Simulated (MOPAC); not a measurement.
MOPAC input (PM6):

```
PM6 FORCE THERMO(298,298) PRECISE LET CHARGE=-1 GEO-OK AUX(PRECISION=9) THREADS=1
C2H4NO

O     0.32407304 1    1.27425901 1    0.33456678 1
C    -0.09127781 1    0.12988175 1    0.03011367 1
N     1.00933831 1   -0.76344371 1   -0.38939605 1
C    -1.36021064 1   -0.38703927 1    0.03817812 1
H     0.87619515 1   -1.73993109 1   -0.20252060 1
H    -1.60249515 1   -1.37356967 1   -0.25207629 1
H    -2.18642071 1    0.22635986 1    0.29652129 1
H     1.91677027 1   -0.44068258 1   -0.09537781 1
```

Output:

```
 *******************************************************************************
 **                                                                           **
 **                              MOPAC v23.2.5                                **
 **                                                                           **
 *******************************************************************************
 ** MOPAC's Digital Object Identifier: https://doi.org/10.5281/zenodo.6511958 **
 **                                                                           **
 ** Please cite the open-source release paper for use of this MOPAC version:  **
 ** J. E. Moussa and J. J. P. Stewart (2026)                                  **
 ** MOPAC: An open-source semiempirical molecular orbital program             **
 ** J. Open Source Softw., 11(119), 8025, https://doi.org/10.21105/joss.08025 **
 *******************************************************************************

                              PM6 CALCULATION RESULTS

 *******************************************************************************
 *  PM6        - The PM6 Hamiltonian to be used
 *  GEO-OK     - OVERRIDE INTERATOMIC DISTANCE AND OTHER SAFETY CHECKS
 *
 *
 *
 *                 CHARGE ON SYSTEM = -1
 *
 *
 *
 *  LET        - OVERRIDE SOME SAFETY CHECKS
 *  PRECISE    - TIGHTER CRITERIA TO BE USED
 *  FORCE      - FORCE CALCULATION SPECIFIED
 *  AUX        - OUTPUT AUXILIARY INFORMATION
 *  THERMO     - THERMODYNAMIC QUANTITIES TO BE CALCULATED
 *******************************************************************************
PM6 FORCE THERMO(298,298) PRECISE LET CHARGE=-1 GEO-OK AUX(PRECISION=9) THREADS=1
 C2H4NO

   ATOM   CHEMICAL          X               Y               Z
  NUMBER   SYMBOL      (ANGSTROMS)     (ANGSTROMS)     (ANGSTROMS)

     1       O          0.32407304  *   1.27425901  *   0.33456678  *
     2       C         -0.09127781  *   0.12988175  *   0.03011367  *
     3       N          1.00933831  *  -0.76344371  *  -0.38939605  *
     4       C         -1.36021064  *  -0.38703927  *   0.03817812  *
     5       H          0.87619515  *  -1.73993109  *  -0.20252060  *
     6       H         -1.60249515  *  -1.37356967  *  -0.25207629  *
     7       H         -2.18642071  *   0.22635986  *   0.29652129  *
     8       H          1.91677027  *  -0.44068258  *  -0.09537781  *

          CARTESIAN COORDINATES

    NO.       ATOM           X           Y           Z

     1         O          0.3241      1.2743      0.3346
     2         C         -0.0913      0.1299      0.0301
     3         N          1.0093     -0.7634     -0.3894
     4         C         -1.3602     -0.3870      0.0382
     5         H          0.8762     -1.7399     -0.2025
     6         H         -1.6025     -1.3736     -0.2521
     7         H         -2.1864      0.2264      0.2965
     8         H          1.9168     -0.4407     -0.0954

 General Reference for PM6:
[...]
 EFFECTIVE MASS      2.1067
 FORCE CONSTANT      0.8420

 VIBRATION         14   14A          ATOM PAIR     ENERGY CONTRIBUTION    RADIAL
 FREQUENCY          1800.55         C 2 -- C 4         +35.5% ( 85.9%)     92.2%
 TRANSITION DIPOLE   6.6537         O 1 -- C 2         +33.3% ( 83.1%)     88.6%
 TRAVEL (Ang.)       0.0785         C 2 -- N 3         +23.1% ( 69.2%)      1.1%
 REDUCED MASS        6.0727         C 4 -- H 7          +3.7% ( 27.7%)     13.3%
 EFFECTIVE MASS     12.0774
 FORCE CONSTANT     11.5996

 VIBRATION         15   15A          ATOM PAIR     ENERGY CONTRIBUTION    RADIAL
 FREQUENCY          2797.63         C 4 -- H 7         +52.2% ( 74.3%)     98.6%
 TRANSITION DIPOLE   0.5566         C 4 -- H 6         +46.7% ( 70.3%)     98.4%
 TRAVEL (Ang.)       0.2166         C 2 -- C 4          +1.1% ( 10.5%)      0.2%
 REDUCED MASS        0.5137
 EFFECTIVE MASS      1.5165
 FORCE CONSTANT      2.3688

 VIBRATION         16   16A          ATOM PAIR     ENERGY CONTRIBUTION    RADIAL
 FREQUENCY          2849.29         C 4 -- H 6         +52.1% ( 71.1%)     96.2%
 TRANSITION DIPOLE   0.7722         C 4 -- H 7         +46.4% ( 67.2%)     95.3%
 TRAVEL (Ang.)       0.2227         C 2 -- C 4          +0.7% (  8.3%)     99.8%
 REDUCED MASS        0.4773         N 3 -- H 5          +0.6% (  7.6%)     99.6%
 EFFECTIVE MASS      1.2524
 FORCE CONSTANT      2.2830

 VIBRATION         17   17A          ATOM PAIR     ENERGY CONTRIBUTION    RADIAL
 FREQUENCY          2861.04         N 3 -- H 8         +73.8% ( 87.4%)     99.2%
 TRANSITION DIPOLE   0.6106         N 3 -- H 5         +25.3% ( 51.2%)     94.5%
 TRAVEL (Ang.)       0.1942         C 2 -- N 3          +0.8% (  9.2%)      0.8%
 REDUCED MASS        0.6252
 EFFECTIVE MASS      1.4941
 FORCE CONSTANT      3.0153

 VIBRATION         18   18A          ATOM PAIR     ENERGY CONTRIBUTION    RADIAL
 FREQUENCY          2874.32         N 3 -- H 5         +74.7% ( 85.6%)     98.9%
 TRANSITION DIPOLE   0.4561         N 3 -- H 8         +24.1% ( 48.7%)     90.4%
 TRAVEL (Ang.)       0.1993         C 4 -- H 6          +0.5% (  6.8%)     96.1%
 REDUCED MASS        0.5907         C 2 -- N 3          +0.4% (  6.1%)     54.1%
 EFFECTIVE MASS      1.2417
 FORCE CONSTANT      2.8752

      SYMMETRY NUMBER FOR POINT-GROUP C1  =  1

          SYSTEM IS A GROUND STATE

 C2H4NO

          MOLECULE IS NOT LINEAR

          THERE ARE 18 GENUINE VIBRATIONS IN THIS SYSTEM
          THIS THERMODYNAMICS CALCULATION IS LIMITED TO
          MOLECULES WHICH HAVE NO INTERNAL ROTATIONS

                    CALCULATED THERMODYNAMIC PROPERTIES
                                          *
   TEMP. (K)   PARTITION FUNCTION   H.O.F.    ENTHALPY  HEAT CAPACITY ENTROPY
                                   KCAL/MOL   CAL/MOLE    CAL/K/MOL  CAL/K/MOL

 298.00  VIB.     0.1955D+01                   974.8676     9.1827     4.6040
         ROT.     0.3556D+05                   888.2803     2.9808    23.8047
         INT.     0.6954D+05                  1863.1479    12.1636    28.4088
         TRA.     0.4277D+27                  1480.4672     4.9680    38.0951
         TOT.                      -61.407    3343.6151    17.1316    66.5039

   *: NOTE: HEATS OF FORMATION ARE RELATIVE TO THE
            ELEMENTS IN THEIR STANDARD STATE AT 298K
              (=  Standard Enthalpy of Formation).

            Hvib:  Zero-point energy is not included.
                   frequencies of less than zero cm-1 are not included.
            Hrot = (3/2)RT
            Htra = (3/2)RT + pV = (5/2)RT

            Heat capacity is Cp, not Cv

          For more information, see: HTTP://OpenMOPAC.net/Manual/thermochemistry.html

           FORCE CONSTANT IN CARTESIAN COORDINATES (Millidynes/A)

    ATOM   CHEMICAL       X               Y               Z
   NUMBER   SYMBOL  FORCE CONSTANT  FORCE CONSTANT  FORCE CONSTANT

      1       O       10.856965        1.208468        0.479585
      2       C       14.378970       10.203835        2.909314
      3       N        7.617938        7.582214        1.996690
      4       C        9.139742        9.567996        1.543729
      5       H        3.821848        1.007995        0.951702
      6       H        4.426495        0.739714        0.220908
      7       H        1.012791        4.117397        0.232553
      8       H        2.404296        2.834425        0.580131

 **********************
 *                    *
 * JOB ENDED NORMALLY *
 *                    *
 **********************

 == MOPAC DONE ==
```

The dipole moment of an ion depends on the origin.
